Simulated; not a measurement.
Rh: computed property card

Rh:
```yaml
crystal:
  lattice:
    - [0.00000, 1.91505, 1.91505]
    - [1.91505, 0.00000, 1.91505]
    - [1.91505, 1.91505, 0.00000]
  atoms:
    - { symbol: Rh, position: [0.00000, 0.00000, 0.00000] }
```

Space group Fm-3m (No. 225), fcc (Cu type); conventional cell a = b = c = 3.8301 Å, α = β = γ = 90.00°.

Method: the unnamed program at the PBE level (PAW). Geometry: relaxed at this level of theory. Other levels are named where they apply.

Cell and energy:

```
Item                  Result
---------------  -----------
Volume per atom     14.05 Å³
Density          12.17 g/cm³
```

Electronic structure:

```
Property                                                                    Value
------------------------------------  -------------------------------------------
Electronic character                                            metallic (no gap)
Density of states at the Fermi level  1.3 states/eV per atom (mean over ±0.08 eV)
```

Measured values beside these (the calculation is for a static lattice, so differences also hold thermal and zero-point effects unless the basis says static lattice):

| quantity | measured | PBE | basis and source |
|---|---|---|---|
| a (Å) | 3.794 | 3.830 | static lattice; 0 K; static lattice: zero-point anharmonic expansion removed; as given in Daniel Mejia-Rodriguez, S. B. Trickey, Physical review. B. (2018), arXiv:1807.09216 |

The PBE relaxation kept the symmetry of its start. The run is not spin-polarised. Spin–orbit coupling is left out wherever it is not named.

Potentials: the earlier of the program's two PAW sets.
